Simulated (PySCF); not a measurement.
# NaS: the SCF solver's settings

Aim: find out which solver settings change the answer for NaS.

The runs use PySCF 2.14.0; method and basis as typed in the scripts.

2 further runs of the same task are left out: 2 that didn't finish.

## 1. Where the work starts

NaS: 2 atoms, charge 0, spin multiplicity 2.

Bond lengths: Na1–S2 2.262 Å.

## 2. The base run

input.py reads:

```python
from pyscf import gto, scf

mol = gto.M(
    atom='Na 0 0 0; S 0 0 2.262',
    basis='aug-cc-pvdz',
    charge=0,
    spin=1,
    verbose=4,
)
mf = scf.UHF(mol)
mf = mf.density_fit(auxbasis='def2-universal-jkfit')
mf.kernel()
mf.dip_moment()
print('orbital energies (hartree):', [e[max(0, n-3):n+3].round(4) for e, n in zip(mf.mo_energy, mol.nelec)])
```

Run with:

```console
$ OMP_NUM_THREADS=1 python input.py
```

The log of this run is left out.

It gives: E(SCF) = -559.396510 Eh, 10 cycles, ⟨S²⟩ = 0.759, μ = 8.41 D.

The bond length is a typed value, not an optimised one.

## 3. Damping 0.5

Edit 1 changes damping: none → 0.5.

Changes to input.py since step 2:

```diff
@@ -11,2 +11,4 @@
 mf = mf.density_fit(auxbasis='def2-universal-jkfit')
+mf.damp = 0.5
+mf.diis_start_cycle = 8
 mf.kernel()
```

Run with:

```console
$ OMP_NUM_THREADS=1 python input.py
```

Log:

```text
PySCF version 2.14.0

[INPUT] verbose = 4
[INPUT] num. atoms = 2
[INPUT] num. electrons = 27
[INPUT] charge = 0
[INPUT] spin (= nelec alpha-beta = 2S) = 1
[INPUT] symmetry False subgroup None
[INPUT] Mole.unit = angstrom
[INPUT] Symbol           X                Y                Z      unit          X                Y                Z       unit  Magmom
[INPUT]  1 Na     0.000000000000   0.000000000000   0.000000000000 AA    0.000000000000   0.000000000000   0.000000000000 Bohr   0.0
[INPUT]  2 S      0.000000000000   0.000000000000   2.262000000000 AA    0.000000000000   0.000000000000   4.274560493766 Bohr   0.0

nuclear repulsion = 41.1738236613263
number of shells = 16
number of NR pGTOs = 100
number of NR cGTOs = 54
basis = aug-cc-pvdz
ecp = {}

******** <class 'pyscf.df.df_jk.DFUHF'> ********
method = DFUHF
initial guess = minao
damping factor = 0.5
level_shift factor = 0
DIIS = <class 'pyscf.scf.diis.CDIIS'>
diis_start_cycle = 8
diis_space = 8
diis_damp = 0
SCF conv_tol = 1e-09
SCF conv_tol_grad = None
SCF max_cycles = 50
direct_scf = False
number electrons alpha = 14  beta = 13
Set gradient conv threshold to 3.16228e-05
******** <class 'pyscf.df.df.DF'> ********
auxbasis = def2-universal-jkfit
init E= -559.155583019591
[... the frontier-level lines of each cycle are left out ...]

cycle= 1 E= -559.38107860244  delta_E= -0.225  |g|= 0.13  |ddm|= 0.776
cycle= 2 E= -559.392490762545  delta_E= -0.0114  |g|= 0.0611  |ddm|= 0.131
cycle= 3 E= -559.39503214817  delta_E= -0.00254  |g|= 0.035  |ddm|= 0.0619
cycle= 4 E= -559.39586050005  delta_E= -0.000828  |g|= 0.0222  |ddm|= 0.0331
cycle= 5 E= -559.396200049036  delta_E= -0.00034  |g|= 0.0147  |ddm|= 0.0193
cycle= 6 E= -559.396354887889  delta_E= -0.000155  |g|= 0.00998  |ddm|= 0.0118
cycle= 7 E= -559.396429544001  delta_E= -7.47e-05  |g|= 0.00687  |ddm|= 0.00759
cycle= 8 E= -559.396491846526  delta_E= -6.23e-05  |g|= 0.00282  |ddm|= 0.0101
cycle= 9 E= -559.396504883289  delta_E= -1.3e-05  |g|= 0.00135  |ddm|= 0.00417
cycle= 10 E= -559.396509634255  delta_E= -4.75e-06  |g|= 0.000367  |ddm|= 0.00379
cycle= 11 E= -559.39651008197  delta_E= -4.48e-07  |g|= 0.000121  |ddm|= 0.00138
cycle= 12 E= -559.396510131644  delta_E= -4.97e-08  |g|= 5.76e-05  |ddm|= 0.000428
cycle= 13 E= -559.396510146888  delta_E= -1.52e-08  |g|= 1.38e-05  |ddm|= 0.000315
cycle= 14 E= -559.396510147728  delta_E= -8.41e-10  |g|= 4.81e-06  |ddm|= 6.84e-05
Extra cycle  E= -559.396510147785  delta_E= -5.71e-11  |g|= 2.97e-06  |ddm|= 1.04e-05
converged SCF energy = -559.396510147785  <S^2> = 0.75931572  2S+1 = 2.0092941
Dipole moment(X, Y, Z, Debye):  0.00000,  0.00000, -8.41337
orbital energies (hartree): [array([-0.3712, -0.3242, -0.3067, -0.015 ,  0.0115,  0.0126]), array([-0.7386, -0.3017, -0.2839, -0.0148,  0.01  ,  0.0126])]
```

It took 0.78 s on 1 thread of Arm Neoverse V2, shared host.

Outcome: E(SCF) = -559.396510 Eh (no change), 14 cycles, ⟨S²⟩ = 0.759, μ = 8.41 D.

The script also starts DIIS later, which adds to the count of cycles.

## 4. Level shift 0.3 hartree

Edit 2 changes level shift: none → 0.3 hartree.

Changes to input.py since step 2:

```diff
@@ -11,2 +11,3 @@
 mf = mf.density_fit(auxbasis='def2-universal-jkfit')
+mf.level_shift = 0.3
 mf.kernel()
```

Run with:

```console
$ OMP_NUM_THREADS=1 python input.py
```

Log:

```text
[... 23 set-up lines left out, the same as in an earlier log ...]
damping factor = 0
level_shift factor = 0.3
[... 1 set-up line left out, the same as in an earlier log ...]
diis_start_cycle = 1
[... 10 set-up lines left out, the same as in an earlier log ...]
init E= -559.155583019591
[... the frontier-level lines of each cycle are left out ...]

cycle= 1 E= -559.37518307665  delta_E= -0.22  |g|= 0.144  |ddm|= 0.773
cycle= 2 E= -559.393274004006  delta_E= -0.0181  |g|= 0.0425  |ddm|= 0.217
cycle= 3 E= -559.395442790852  delta_E= -0.00217  |g|= 0.0192  |ddm|= 0.0754
cycle= 4 E= -559.396136625033  delta_E= -0.000694  |g|= 0.00906  |ddm|= 0.0352
cycle= 5 E= -559.396364722261  delta_E= -0.000228  |g|= 0.0052  |ddm|= 0.0186
cycle= 6 E= -559.396464941358  delta_E= -0.0001  |g|= 0.00283  |ddm|= 0.0142
cycle= 7 E= -559.39649689702  delta_E= -3.2e-05  |g|= 0.00155  |ddm|= 0.00841
cycle= 8 E= -559.396506399124  delta_E= -9.5e-06  |g|= 0.000853  |ddm|= 0.00463
cycle= 9 E= -559.396509122656  delta_E= -2.72e-06  |g|= 0.00045  |ddm|= 0.00249
cycle= 10 E= -559.396509860478  delta_E= -7.38e-07  |g|= 0.000239  |ddm|= 0.00127
cycle= 11 E= -559.396510066421  delta_E= -2.06e-07  |g|= 0.000126  |ddm|= 0.000704
cycle= 12 E= -559.396510124474  delta_E= -5.81e-08  |g|= 6.68e-05  |ddm|= 0.000392
cycle= 13 E= -559.396510141469  delta_E= -1.7e-08  |g|= 3.46e-05  |ddm|= 0.000215
cycle= 14 E= -559.396510145973  delta_E= -4.5e-09  |g|= 1.87e-05  |ddm|= 0.000103
cycle= 15 E= -559.396510147281  delta_E= -1.31e-09  |g|= 1.01e-05  |ddm|= 5.4e-05
cycle= 16 E= -559.396510147664  delta_E= -3.83e-10  |g|= 5.39e-06  |ddm|= 2.83e-05
Extra cycle  E= -559.396510147789  delta_E= -1.25e-10  |g|= 2.47e-06  |ddm|= 1.91e-05
converged SCF energy = -559.396510147789  <S^2> = 0.7593172  2S+1 = 2.0092956
Dipole moment(X, Y, Z, Debye):  0.00000, -0.00000, -8.41331
orbital energies (hartree): [array([-0.3712, -0.3242, -0.3067, -0.015 ,  0.0115,  0.0126]), array([-0.7386, -0.3017, -0.2839, -0.0148,  0.01  ,  0.0126])]
```

Run time: 0.82 s. Hardware: 1 thread of Arm Neoverse V2, shared host.

Result: E(SCF) = -559.396510 Eh (no change), 16 cycles, ⟨S²⟩ = 0.759, μ = 8.41 D.

## 5. Initial guess sap

Edit 3 changes initial guess: minao → sap.

Changes to input.py since step 2:

```diff
@@ -11,2 +11,3 @@
 mf = mf.density_fit(auxbasis='def2-universal-jkfit')
+mf.init_guess = 'sap'
 mf.kernel()
```

Run with:

```console
$ OMP_NUM_THREADS=1 python input.py
```

Log:

```text
[... 22 set-up lines left out, the same as in an earlier log ...]
initial guess = sap
[... 12 set-up lines left out, the same as in an earlier log ...]
Initial guess from superposition of atomic potentials (doi:10.1021/acs.jctc.8b01089)
This is the Gaussian fit version as described in doi:10.1063/5.0004046.
Found SAP basis sapgrasplarge
[... 1 set-up line left out, the same as in an earlier log ...]
[... the frontier-level lines of each cycle are left out ...]
[... 3 set-up lines left out, the same as in an earlier log ...]
init E= -559.052310901323

cycle= 1 E= -559.356094024687  delta_E= -0.304  |g|= 0.197  |ddm|= 0.697
cycle= 2 E= -559.391576849138  delta_E= -0.0355  |g|= 0.0693  |ddm|= 0.393
cycle= 3 E= -559.395358076985  delta_E= -0.00378  |g|= 0.022  |ddm|= 0.0879
cycle= 4 E= -559.39642330018  delta_E= -0.00107  |g|= 0.00547  |ddm|= 0.0539
cycle= 5 E= -559.396501208647  delta_E= -7.79e-05  |g|= 0.00159  |ddm|= 0.0154
cycle= 6 E= -559.396508199233  delta_E= -6.99e-06  |g|= 0.000668  |ddm|= 0.00483
cycle= 7 E= -559.396509785357  delta_E= -1.59e-06  |g|= 0.000263  |ddm|= 0.00263
cycle= 8 E= -559.396510113075  delta_E= -3.28e-07  |g|= 8.07e-05  |ddm|= 0.00143
cycle= 9 E= -559.396510145737  delta_E= -3.27e-08  |g|= 2.4e-05  |ddm|= 0.000475
cycle= 10 E= -559.396510147675  delta_E= -1.94e-09  |g|= 7.05e-06  |ddm|= 0.000103
cycle= 11 E= -559.396510147813  delta_E= -1.38e-10  |g|= 1.91e-06  |ddm|= 2.59e-05
Extra cycle  E= -559.396510147821  delta_E= -8.07e-12  |g|= 1.03e-06  |ddm|= 3.6e-06
converged SCF energy = -559.396510147821  <S^2> = 0.75931645  2S+1 = 2.0092948
Dipole moment(X, Y, Z, Debye): -0.00000,  0.00000, -8.41336
orbital energies (hartree): [array([-0.3712, -0.3242, -0.3067, -0.015 ,  0.0115,  0.0126]), array([-0.7386, -0.3017, -0.2839, -0.0148,  0.01  ,  0.0126])]
```

Run time: 0.72 s. Hardware: 1 thread of Arm Neoverse V2, shared host.

This run: E(SCF) = -559.396510 Eh (no change), 11 cycles, ⟨S²⟩ = 0.759, μ = 8.41 D.

## 6. Side by side

```csv
run,E(SCF) (hartree),from base (eV),cycles,"gap, α spin (eV)",SCF dipole (D)
base,-559.396510,0,10,7.94,8.41
damping 0.5,-559.396510,0.0000,14,7.94,8.41
level shift 0.3 hartree,-559.396510,0.0000,16,7.94,8.41
initial guess sap,-559.396510,0.0000,11,7.94,8.41
```

Wall time on 1 thread of Arm Neoverse V2, shared host, start-up included: base 0.76 s; damping 0.5 0.78 s; level shift 0.3 hartree 0.82 s; initial guess sap 0.72 s.

Distance from each run's final energy (log10 hartree) by cycle:

```
                    run  cycle 1  cycle 2  cycle 3  cycle 5  cycle 8  cycle 12
                   base     -1.8     -2.8     -3.7     -5.5     -7.9      done
            damping 0.5     -1.8     -2.4     -2.8     -3.5     -4.7      -7.8
level shift 0.3 hartree     -1.7     -2.5     -3.0     -3.8     -5.4      -7.6
      initial guess sap     -1.4     -2.3     -2.9     -5.0     -7.5      done
```

No change of the SCF energy comes from damping 0.5 or level shift 0.3 hartree or initial guess sap. The base needs 10 cycles and the run with level shift 0.3 hartree needs 16.
